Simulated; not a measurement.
# H₃O (doublet): correlated methods under varied settings at distance O1–H3 along a hydrogen transfer = 0.992 Å

Aim: run H₃O (doublet) at one geometry under a spread of methods and options, and see what each costs and gives.

Method: the settings change from run to run; program: unnamed code, Gaussian basis.

8 further runs of the same task are left out: 1 for a mislabelled method, 7 that didn't finish.

## 1. The geometry

The geometry derives from fragments relaxed apart (PBE0/def2-TZVP) and kept rigid, so it is no stationary point. A hydrogen atom is moved between rigid fragments.

4 atoms, charge 0, spin multiplicity 2.

Atoms are counted from 1 here; the program's logs count them from 0.

Bond lengths: O1–H2 0.960 Å, O1–H3 0.992 Å. Angles: H2–O1–H3 105.1°.

Geometry (Å):

| atom | x (Å) | y (Å) | z (Å) |
| --- | --- | --- | --- |
| O1 | -0.1417 | -0.0491 | 0.0000 |
| H2 | -0.3910 | 0.8775 | 0.0000 |
| H3 | 0.8503 | -0.0491 | 0.0000 |
| H4 | 1.7893 | -0.0491 | 0.0000 |

## 2. MRCISD+Q(1,4)/6-31G

File in.yaml:

```yaml
crystal:
  periodic: [false, false, false]
  atoms:
    - {symbol: O, position_ang: [-0.141665, -0.049094, 0.000000]}
    - {symbol: H, position_ang: [-0.390974, 0.877481, 0.000000]}
    - {symbol: H, position_ang: [0.850335, -0.049094, 0.000000]}
    - {symbol: H, position_ang: [1.789335, -0.049094, 0.000000]}
basis:
  gaussian: {orbitals: 6-31G}
magnetization: {spin_polarized: false, initial_magnetization: 1}
correlation: {method: fic_mrcisd_q, electrons: outside_noble_gas, active_space: {window: {electrons: 1, orbitals: 4}}}
```

On the command line:

```sh
$ dft run in.yaml --threads 1 --pin off --events-out ev --progress --plain --max-ram 2393MiB
```

Output:

```text
Functional definition: HF
  name "HF"
  cite "Fock, Z. Phys. 61, 126 (1930) doi:10.1007/BF01340294"
  parent pbe
  exchange = exact_x
  correlation = 0
171 factors; integrals over basis functions are off by at most 5.9e-4 eV
mean field evaluation 1: about -2078.1861 eV, gradient 2.7e1 eV
mean field evaluation 2: about -2078.1880 eV, gradient 2.7e1 eV
mean field evaluation 4: about -2079.9182 eV, gradient 2.4e0 eV
mean field evaluation 8: about -2079.9751 eV, gradient 1.5e-3 eV
mean field evaluation 16: about -2077.2686 eV, gradient 2.2e-2 eV
mean field evaluation 32: about -2079.9751 eV, gradient 1.4e-6 eV
mean field -2079.97511426 eV, -76.4376755912 hartree, gradient 1.4e-6 eV, S^2 0.750000; 3 other end points of the search recorded, 0 dependent functions left out
reference -2079.97511426 eV, -76.4376755912 hartree; 6, 5 occupied and 9, 10 virtual orbitals, 171 factors
state -2079.97511426 eV, -76.4376755912 hartree
contracted CI cycle   1: correlation 0.00000000 eV, 0.0000000000 hartree, residual 1.87e1 eV
contracted CI cycle   2: correlation -3.60834666 eV, -0.1326042939 hartree, residual 3.02e0 eV
contracted CI cycle   3: correlation -3.75435823 eV, -0.1379701200 hartree, residual 7.76e-1 eV
contracted CI cycle   4: correlation -3.76443053 eV, -0.1383402704 hartree, residual 2.28e-1 eV
contracted CI cycle   5: correlation -3.76569720 eV, -0.1383868196 hartree, residual 9.00e-2 eV
contracted CI cycle   6: correlation -3.76587815 eV, -0.1383934695 hartree, residual 3.06e-2 eV
contracted CI cycle   7: correlation -3.76589704 eV, -0.1383941635 hartree, residual 9.88e-3 eV
contracted CI cycle   8: correlation -3.76589881 eV, -0.1383942288 hartree, residual 2.53e-3 eV
contracted CI cycle   9: correlation -3.76589895 eV, -0.1383942336 hartree, residual 7.85e-4 eV
state -2079.97511426 eV, -76.4376755912 hartree; corrected -2083.92739542 eV, -76.5829192448 hartree
WARN: 3 active orbitals are nearly empty or full. The corrections depend on them more than the energy does, and are more stable in an active space without them
Total energy: -2083.92739542 eV, -76.5829192448 hartree
```

It took 0.42 s on 1 thread of Intel Xeon Platinum 8488C, shared host.

From the report: 4 determinants; active occupations 1.00, 0.00, 0.00, 0.00. The report marks this result as in doubt.

## 3. CASCI(1,3)/6-31G

in.yaml, as its differences from that of step 2:

```diff
@@ -10,2 +10,3 @@
 magnetization: {spin_polarized: false, initial_magnetization: 1}
-correlation: {method: fic_mrcisd_q, electrons: outside_noble_gas, active_space: {window: {electrons: 1, orbitals: 4}}}
+correlation: {active_space: {window: {electrons: 1, orbitals: 3}, fixed_orbitals: true}}
+accuracy: high
```

Same command.

Output:

```text
Functional definition: HF
  name "HF"
  cite "Fock, Z. Phys. 61, 126 (1930) doi:10.1007/BF01340294"
  parent pbe
  exchange = exact_x
  correlation = 0
282 factors; integrals over basis functions are off by at most 8.4e-9 eV
mean field evaluation 1: about -2078.1861 eV, gradient 2.7e1 eV
mean field evaluation 2: about -2078.1881 eV, gradient 2.7e1 eV
mean field evaluation 4: about -2079.9182 eV, gradient 2.4e0 eV
mean field evaluation 8: about -2079.9752 eV, gradient 1.5e-3 eV
mean field evaluation 16: about -2073.5836 eV, gradient 3.7e1 eV
mean field evaluation 32: about -2077.2687 eV, gradient 2.2e-2 eV
mean field -2079.97514932 eV, -76.4376768797 hartree, gradient 2.1e-8 eV, S^2 0.750000; 3 other end points of the search recorded, 0 dependent functions left out
reference -2079.97514932 eV, -76.4376768797 hartree; 6, 5 occupied and 9, 10 virtual orbitals, 282 factors
state -2079.97514932 eV, -76.4376768797 hartree
Total energy: -2079.97514932 eV, -76.4376768797 hartree
```

It took 0.12 s on 1 thread of Intel Xeon Platinum 8488C, shared host.

From the report: 3 determinants; active occupations 1.00, 0.00, 0.00. With so small a space the active step adds no correlation: the energy is the mean field's.

## 4. CCSD(T)/def2-mTZVP

in.yaml, as its differences from that of step 3:

```diff
@@ -8,5 +8,6 @@
 basis:
-  gaussian: {orbitals: 6-31G}
+  gaussian: {orbitals: def2-mTZVP}
 magnetization: {spin_polarized: false, initial_magnetization: 1}
-correlation: {active_space: {window: {electrons: 1, orbitals: 3}, fixed_orbitals: true}}
-accuracy: high
+hamiltonian: {xc: {name: PBE0}}
+correlation: {method: ccsd_t, electrons: outside_noble_gas}
+output: {forces: true}
```

Same command.

Output:

```text
Functional definition: PBE0
  name "PBE0"
  cite "Adamo & Barone, J. Chem. Phys. 110, 6158 (1999) doi:10.1063/1.478522"
  cite "Perdew, Burke & Ernzerhof, Phys. Rev. Lett. 77, 3865 (1996) doi:10.1103/PhysRevLett.77.3865"
  parent pbe
  parameter a = 0.25
  parameter kappa = 0.804
  parameter beta = 0.06672455060314922
  exchange = (1 - a)*pbe_x(kappa = kappa, mu = beta*pi^2/3) + a*exact_x
  correlation = pbe_c(beta = beta)
321 factors; integrals over basis functions are off by at most 1.2e-3 eV
mean field evaluation 1: about -2087.1833 eV, gradient 4.7e1 eV
mean field evaluation 2: about -2087.1814 eV, gradient 4.7e1 eV
mean field evaluation 4: about -2090.5254 eV, gradient 1.3e1 eV
mean field evaluation 8: about -2091.0644 eV, gradient 4.5e-1 eV
mean field evaluation 16: about -2091.0649 eV, gradient 5.0e-6 eV
mean field -2091.06486360 eV, -76.8452163627 hartree, gradient 5.0e-6 eV, S^2 0.750000; 1 other end points of the search recorded, 0 dependent functions left out
mean field evaluation 32: about -2081.9244 eV, gradient 5.9e-1 eV
1 core orbitals not correlated: weight in the atoms' cores, before any rotation towards them, 1.000 or more for the frozen orbitals, at most 0.000 for the correlated occupied ones
reference -2081.60060810 eV, -76.4974113880 hartree; 5, 4 occupied and 27, 28 virtual orbitals, 321 factors
second order -6.15622906 eV of doubles, -0.21834950 eV of singles
cycle   1  -6.19269651 eV  change    1.8e-1 eV  update   5.2e-2
cycle   2  -6.34858246 eV  change   -1.6e-1 eV  update   1.5e-2
cycle   3  -6.38506756 eV  change   -3.6e-2 eV  update   5.7e-3
cycle   4  -6.38524601 eV  change   -1.8e-4 eV  update   1.4e-3
cycle   5  -6.38548352 eV  change   -2.4e-4 eV  update   5.7e-4
cycle   6  -6.38549257 eV  change   -9.1e-6 eV  update   1.9e-4
cycle   7  -6.38549215 eV  change    4.2e-7 eV  update   7.5e-5
cycle   8  -6.38551265 eV  change   -2.1e-5 eV  update   2.5e-5
cycle   9  -6.38550818 eV  change    4.5e-6 eV  update   8.3e-6
cycle  10  -6.38550692 eV  change    1.3e-6 eV  update   3.5e-6
cycle  11  -6.38550917 eV  change   -2.2e-6 eV  update   1.6e-6
perturbative correction -0.16857836 eV, -0.0061951406 hartree
the calculation of the forces begins
Total energy: -2088.15469563 eV, -76.7382696623 hartree
Atom 0 at    -0.141665    -0.049094     0.000000 Å, force    -2.049227    -0.851454     0.000000 eV/Å
Atom 1 at    -0.390974     0.877481     0.000000 Å, force    -0.045025     0.762623    -0.000000 eV/Å
Atom 2 at     0.850335    -0.049094     0.000000 Å, force    -0.869003     0.024626    -0.000000 eV/Å
Atom 3 at     1.789335    -0.049094     0.000000 Å, force     2.963254     0.064205     0.000000 eV/Å
Dipole moment:     0.179110     0.309356     0.000000 e Å
```

It took 3 s on 1 thread of Intel Xeon Platinum 8488C, shared host.

From the report: correlation -6.5541 eV; T1 0.016; largest double amplitude 0.04. The orbitals are Kohn-Sham ones, so correlation energy and T1 don't compare with those on Hartree-Fock orbitals.

## 5. MP2 on UHF/6-31G

File in.yaml:

```yaml
crystal:
  periodic: [false, false, false]
  atoms:
    - {symbol: O, position_ang: [-0.141665, -0.049094, 0.000000]}
    - {symbol: H, position_ang: [-0.390974, 0.877481, 0.000000]}
    - {symbol: H, position_ang: [0.850335, -0.049094, 0.000000]}
    - {symbol: H, position_ang: [1.789335, -0.049094, 0.000000]}
basis:
  gaussian: {orbitals: 6-31G, fitting: {mean_field: def2-universal-jkfit}}
magnetization: {spin_polarized: true, initial_magnetization: 1}
correlation: {method: mp2, electrons: all}
accuracy: high
scf: {lower_state_search: light}
```

Same command.

Output:

```text
Functional definition: HF
  name "HF"
  cite "Fock, Z. Phys. 61, 126 (1930) doi:10.1007/BF01340294"
  parent pbe
  exchange = exact_x
  correlation = 0
131 factors; integrals over basis functions are off by at most 6.3e-2 eV
mean field evaluation 1: about -2078.2502 eV, gradient 2.0e1 eV
mean field evaluation 2: about -2079.6121 eV, gradient 1.2e1 eV
mean field evaluation 4: about -2080.1233 eV, gradient 4.5e-1 eV
mean field evaluation 8: about -2074.4552 eV, gradient 2.3e1 eV
mean field evaluation 16: about -2079.5725 eV, gradient 8.3e0 eV
mean field -2080.12705648 eV, -76.4432593647 hartree, gradient 2.8e-8 eV, S^2 0.765775; 3 other end points of the search recorded, 0 dependent functions left out
reference -2080.12705648 eV, -76.4432593647 hartree; 6, 5 occupied and 9, 10 virtual orbitals, 131 factors
second order -3.58248048 eV of doubles, -0.00000000 eV of singles
Total energy: -2083.70953696 eV, -76.5749130941 hartree
```

Run time: 0.12 s. Hardware: 1 thread of Intel Xeon Platinum 8488C, shared host.

From the report: ⟨S²⟩ of the determinant 0.766 (pure doublet: 0.75).

## 6. All runs side by side

Where basis and cores are those of an earlier FCI/6-31G run (-2083.9730 eV), and the state is the same kind, the miss against it is given. † marks a result that the program doubts.

```csv
level,correlated,functions,energy (eV),from FCI (meV),time
"MRCISD+Q(1,4)/6-31G †",outside noble gas,15,-2083.9274,45.6,0.42 s
"CASCI(1,3)/6-31G",,15,-2079.9751,3997.8,0.12 s
CCSD(T)/def2-mTZVP (on PBE0 orbitals),outside noble gas,33,-2088.1547,,3 s
MP2 on UHF/6-31G,all,15,-2083.7095,,0.12 s
```

## 7. Results

| quantity | value |
| --- | --- |
| runs | 4 |
| quickest | CASCI(1,3)/6-31G, 0.12 s |
| slowest | CCSD(T)/def2-mTZVP (on PBE0 orbitals), 3 s |

**Reading.** Total energies in different bases, with other cores or another treatment of relativity can't be set against each other. CCSD(T)/def2-mTZVP (on PBE0 orbitals) took 25 times as long as CASCI(1,3)/6-31G; the jobs differ in more than the method. Hartree-Fock, CASSCF and CASCI lack dynamic correlation by design.
